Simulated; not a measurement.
# Tetradymite Sb2Te3, bulk modulus

Reference value: 36.1 ± 0.9 GPa (measured, temperature not stated, no zero-point or thermal correction; as tabulated in Sans et al. (2019), arXiv:1907.08317).

Question: Put these levels in order of the bulk modulus that they give for tetradymite Sb2Te3, smallest first: LDA, PBE, PBE-D4.

Answer: PBE (13.6 GPa), PBE-D4 (39.9 GPa), LDA (43.8 GPa)

Unless a cell is named, each level is at its own relaxed cell (LDA 30.73, PBE 34.14, PBE-D4 31.45 Å³/atom).

Differences against the reference: LDA +21 %, PBE -62 %, PBE-D4 +10.5 %.

The measured value isn't corrected to a static lattice, so vibrations enter the comparison. A static lattice is as a rule stiffer than a warm one, by over a tenth in soft solids.  PBE: for a layered or molecular solid the relaxed cell lies over 5 % above the published volume, where the minimum can be shallow. PBE: the cell comes from a level without a dispersion term, which matters for the spacing of layers, chains or molecules. LDA: LDA has no dispersion term either, though it tends to give short spacings of layers, chains or molecules. Each level is taken at its own relaxed cell. The program's density-functional and Hartree–Fock values are scalar-relativistic unless marked +SOC, with PAW data made under PBE.

Differences are worked out from the printed values.
